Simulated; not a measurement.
# C₅H₁₂O: single points with varied inputs, part 2 of 2

Gaussian basis; the settings change from run to run.

### 8 PBEsol/x2c-TZVPPall

This run has multiplicity 3, atoms shaken by 0.08 Å.

File in.yaml:

```yaml
crystal:
  periodic: [false, false, false]
  atoms:
    - {symbol: C, position_ang: [-1.512012, -1.167409, 2.333063]}
    - {symbol: C, position_ang: [-0.260585, -0.353521, 1.575523]}
    - {symbol: C, position_ang: [-0.594450, -0.206726, -0.022581]}
    - {symbol: C, position_ang: [0.685137, 0.324254, -0.746143]}
    - {symbol: O, position_ang: [0.241962, 0.605765, -2.017003]}
    - {symbol: C, position_ang: [1.490540, 0.939812, -2.621905]}
    - {symbol: H, position_ang: [-1.798935, -1.935219, 1.730709]}
    - {symbol: H, position_ang: [-2.495352, -0.141731, 2.319301]}
    - {symbol: H, position_ang: [-1.438195, -1.372970, 3.399418]}
    - {symbol: H, position_ang: [-0.089284, 0.348574, 2.172603]}
    - {symbol: H, position_ang: [0.502547, -1.194282, 1.785374]}
    - {symbol: H, position_ang: [-1.271600, 0.636507, -0.014354]}
    - {symbol: H, position_ang: [-0.906178, -1.169361, -0.435396]}
    - {symbol: H, position_ang: [1.341057, -0.333852, -0.649615]}
    - {symbol: H, position_ang: [1.010910, 1.263261, -0.126576]}
    - {symbol: H, position_ang: [1.028611, 1.164141, -3.584363]}
    - {symbol: H, position_ang: [1.835027, 2.321815, -2.229654]}
    - {symbol: H, position_ang: [2.341500, 0.372162, -2.600975]}
basis:
  gaussian: {orbitals: x2c-TZVPPall}
magnetization: {spin_polarized: true, initial_magnetization: 2}
hamiltonian: {xc: {name: PBEsol}}
```

Run with:

```bash
$ dft run in.yaml --threads 2 --pin off --events-out ev --progress --plain --max-ram 22528MiB --backend cuda --devices 0, --max-vram 18GiB
```

The log of the run:

```text
Functional definition: PBEsol
  name "PBEsol"
  cite "Perdew et al., Phys. Rev. Lett. 100, 136406 (2008) doi:10.1103/PhysRevLett.100.136406"
  cite "Perdew, Burke & Ernzerhof, Phys. Rev. Lett. 77, 3865 (1996) doi:10.1103/PhysRevLett.77.3865"
  parent pbesol
  exchange = pbesol_x
  correlation = pbesol_c
1759 factors; their error is unknown
mean field evaluation 1: about -7356.9285 eV, gradient 6.8e1 eV
mean field evaluation 2: about -7202.3954 eV, gradient 1.5e2 eV
mean field evaluation 4: about -7369.0037 eV, gradient 3.8e1 eV
mean field evaluation 8: about -7382.2429 eV, gradient 1.0e1 eV
mean field evaluation 16: about -7382.7941 eV, gradient 3.2e-1 eV
mean field evaluation 32: about -7375.7013 eV, gradient 2.2e1 eV
mean field evaluation 64: about -7382.0766 eV, gradient 5.5e-4 eV
mean field -7382.75095623 eV, -271.3110934330 hartree, gradient 4.2e-5 eV, S^2 2.002851; 4 other end points of the search recorded, 0 dependent functions left out
reference -7382.75101081 eV, -271.3110954387 hartree; 26, 24 occupied and 328, 330 virtual orbitals, 1759 factors
Total energy: -7382.75101081 eV, -271.3110954387 hartree
Relativity: scalar
```

Run time: 11 s. Hardware: 1 × H100 (card shared with other runs) with 2 threads of AMD EPYC 7R13, shared host; peak host memory 0.94 GiB.

⟨S²⟩ 2.003.

### 9 B97/aug-pcseg-2

Set apart from the defaults: density fitting with def2-universal-jkfit, high accuracy.

File in.yaml:

```yaml
crystal:
  periodic: [false, false, false]
  atoms:
    - {symbol: C, position_ang: [-1.563860, -1.021308, 2.276842]}
    - {symbol: C, position_ang: [-0.335618, -0.480986, 1.565369]}
    - {symbol: C, position_ang: [-0.587420, -0.197526, 0.093920]}
    - {symbol: C, position_ang: [0.633922, 0.340930, -0.610683]}
    - {symbol: O, position_ang: [0.325997, 0.575725, -1.960052]}
    - {symbol: C, position_ang: [1.416099, 1.079068, -2.676966]}
    - {symbol: H, position_ang: [-1.902447, -1.956074, 1.821561]}
    - {symbol: H, position_ang: [-2.393414, -0.310891, 2.223422]}
    - {symbol: H, position_ang: [-1.362272, -1.218887, 3.332035]}
    - {symbol: H, position_ang: [0.000655, 0.437186, 2.060907]}
    - {symbol: H, position_ang: [0.488789, -1.196937, 1.662494]}
    - {symbol: H, position_ang: [-1.403122, 0.525248, -0.014533]}
    - {symbol: H, position_ang: [-0.911674, -1.112066, -0.414021]}
    - {symbol: H, position_ang: [1.467553, -0.376735, -0.532683]}
    - {symbol: H, position_ang: [0.970395, 1.275501, -0.131704]}
    - {symbol: H, position_ang: [1.093936, 1.231308, -3.707513]}
    - {symbol: H, position_ang: [1.761401, 2.039312, -2.267215]}
    - {symbol: H, position_ang: [2.263683, 0.378532, -2.669582]}
basis:
  gaussian: {orbitals: aug-pcseg-2, fitting: {mean_field: def2-universal-jkfit}}
hamiltonian: {xc: {name: B97}}
accuracy: high
output: {forces: true}
```

The command is unchanged.

The log of the run, shortened:

```text
Functional definition: B97
  name "B97"
  cite "Becke, J. Chem. Phys. 107, 8554 (1997) doi:10.1063/1.475007"
[...]
      + integral(e_c_pw_opposite_spin*poly(b97_u_opposite, cos0, cos1, cos2))
668 factors; integrals over basis functions are off by at most 1.0e0 eV
[...]
mean field -7428.17629574 eV, -272.9804438697 hartree, gradient 2.8e-8 eV, S^2 0.000000; 0 other end points of the search recorded, 0 dependent functions left out
[...]
reference -7428.17630135 eV, -272.9804440760 hartree; 25, 25 occupied and 527, 527 virtual orbitals, 668 factors
Total energy: -7428.17630135 eV, -272.9804440760 hartree
Atom 0 at    -1.563860    -1.021308     2.276842 Å, force    -0.225858    -0.106294     0.158773 eV/Å
Atom 1 at    -0.335618    -0.480986     1.565369 Å, force     0.239484     0.034733     0.151251 eV/Å
[...]
Atom 8 at    -1.362272    -1.218887     3.332035 Å, force    -0.007147    -0.007731     0.022984 eV/Å
Atom 9 at     0.000655     0.437186     2.060907 Å, force     0.009259     0.010438     0.019357 eV/Å
Atom 10 at     0.488789    -1.196937     1.662494 Å, force     0.015770    -0.010930     0.014123 eV/Å
Atom 11 at    -1.403122     0.525248    -0.014533 Å, force    -0.020694     0.006180    -0.002640 eV/Å
Atom 12 at    -0.911674    -1.112066    -0.414021 Å, force    -0.014582    -0.014344    -0.007484 eV/Å
Atom 13 at     1.467553    -0.376735    -0.532683 Å, force     0.015994    -0.002573    -0.002250 eV/Å
Atom 14 at     0.970395     1.275501    -0.131704 Å, force     0.011854     0.011103     0.001237 eV/Å
Atom 15 at     1.093936     1.231308    -3.707513 Å, force     0.006456     0.004835    -0.011648 eV/Å
Atom 16 at     1.761401     2.039312    -2.267215 Å, force     0.009697     0.014852    -0.006764 eV/Å
Atom 17 at     2.263683     0.378532    -2.669582 Å, force     0.014875    -0.003157    -0.011272 eV/Å
Dipole moment:     0.193465     0.028691     0.122350 e Å
```

Wall time 13 s (1 × H100 (card shared with other runs) with 2 threads of AMD EPYC 7R13, shared host); peak host memory 1.3 GiB.

Largest force 0.336 eV/Å, dipole 1.11 D.

### 10 wB97X-V/def2-TZVPD

in.yaml: that of step 9 with these lines changed.

```diff
@@ -22,5 +22,4 @@
 basis:
-  gaussian: {orbitals: aug-pcseg-2, fitting: {mean_field: def2-universal-jkfit}}
-hamiltonian: {xc: {name: B97}}
-accuracy: high
+  gaussian: {orbitals: def2-TZVPD}
+hamiltonian: {xc: {name: wB97X-V}}
 output: {forces: true}
```

The command is unchanged.

The log of the run, shortened:

```text
Functional definition: wB97X-V
  name "wB97X-V"
  cite "Mardirossian & Head-Gordon, Phys. Chem. Chem. Phys. 16, 9904 (2014) doi:10.1039/C3CP54374A"
  cite "Becke, J. Chem. Phys. 107, 8554 (1997) doi:10.1063/1.475007"
  cite "Vydrov & Van Voorhis, J. Chem. Phys. 133, 244103 (2010) doi:10.1063/1.3521275"
[...]
      + integral(e_c_pw_opposite_spin*poly(b97_u_opposite, cos0, cos1)) + vv10(b, c)
1666 factors; their error is unknown
698 factors; integrals over basis functions are off by at most 3.5e-6 eV
[...]
mean field -7428.50053713 eV, -272.9923595211 hartree, gradient 4.7e-5 eV, S^2 0.000000; 0 other end points of the search recorded, 0 dependent functions left out
[...]
reference -7428.50053429 eV, -272.9923594166 hartree; 25, 25 occupied and 308, 308 virtual orbitals, 1666 factors
Total energy: -7428.50053429 eV, -272.9923594166 hartree
[...]
Atom 8 at    -1.362272    -1.218887     3.332035 Å, force     0.012568    -0.008226     0.049093 eV/Å
Atom 9 at     0.000655     0.437186     2.060907 Å, force     0.011906     0.047497     0.023829 eV/Å
Atom 10 at     0.488789    -1.196937     1.662494 Å, force     0.037814    -0.038910     0.002761 eV/Å
Atom 11 at    -1.403122     0.525248    -0.014533 Å, force    -0.040258     0.039820    -0.002418 eV/Å
Atom 12 at    -0.911674    -1.112066    -0.414021 Å, force    -0.013455    -0.049511    -0.024084 eV/Å
Atom 13 at     1.467553    -0.376735    -0.532683 Å, force     0.026592    -0.031834    -0.010373 eV/Å
Atom 14 at     0.970395     1.275501    -0.131704 Å, force     0.004463     0.041777     0.007601 eV/Å
Atom 15 at     1.093936     1.231308    -3.707513 Å, force    -0.009806     0.006595    -0.039243 eV/Å
Atom 16 at     1.761401     2.039312    -2.267215 Å, force    -0.003338     0.030534     0.023338 eV/Å
Atom 17 at     2.263683     0.378532    -2.669582 Å, force     0.016008    -0.034308     0.007516 eV/Å
Dipole moment:     0.208051     0.032112     0.126405 e Å
```

It took 7 s on 1 × H100 (card shared with other runs) with 2 threads of AMD EPYC 7R13, shared host; peak host memory 0.92 GiB.

Largest force 0.303 eV/Å, dipole 1.18 D.

### 11 All runs side by side

| level | charge | multiplicity | geometry | functions | energy (eV) | time |
| --- | --- | --- | --- | --- | --- | --- |
| LC-wPBE/cc-pVTZ-DK | 1 | 2 | relaxed | 348 | -7419.830 | 5.5 s |
| PBE-QIDH/def2-SVPD | 0 | 3 | scaled, point charge | 219 | -7403.539 | 1.8 min |
| CAM-B3LYP/def2-TZVP | 0 | 1 | shaken | 258 | -7426.476 | 12 s |
| BHLYP/6-31G | 0 | 1 | relaxed | 78 | -7421.066 | 2.6 s |
| B2PLYP/def2-SVPD | 0 | 1 | shaken | 219 | -7400.522 | 16 s |
| wPBEh/6-31G | 0 | 3 | relaxed | 78 | -7409.423 | 25 s |
| PBEsol/x2c-TZVPPall | 0 | 3 | shaken | 354 | -7382.751 | 11 s |
| B97/aug-pcseg-2 | 0 | 1 | relaxed | 552 | -7428.176 | 13 s |
| wB97X-V/def2-TZVPD | 0 | 1 | relaxed | 333 | -7428.501 | 7 s |

### 12 Results

The summary covers parts 1 to 2.

| quantity | value |
| --- | --- |
| runs | 9 |
| quickest | BHLYP/6-31G, 2.6 s |
| slowest | PBE-QIDH/def2-SVPD, 1.8 min |
| spread of total energies, same state and geometry | 7.4 eV |
| dipole, same state and geometry | 1.11 to 1.18 D |

Run time spans a factor of 42, from BHLYP/6-31G to PBE-QIDH/def2-SVPD. The jobs differ in tasks and options as well as level. At the PBE0-D4/def2-TZVP geometry and in the same state, runs without warnings or point charges leave forces up to 0.34 eV/Å (B97/aug-pcseg-2), against 4.0 eV/Å where the atoms were moved.
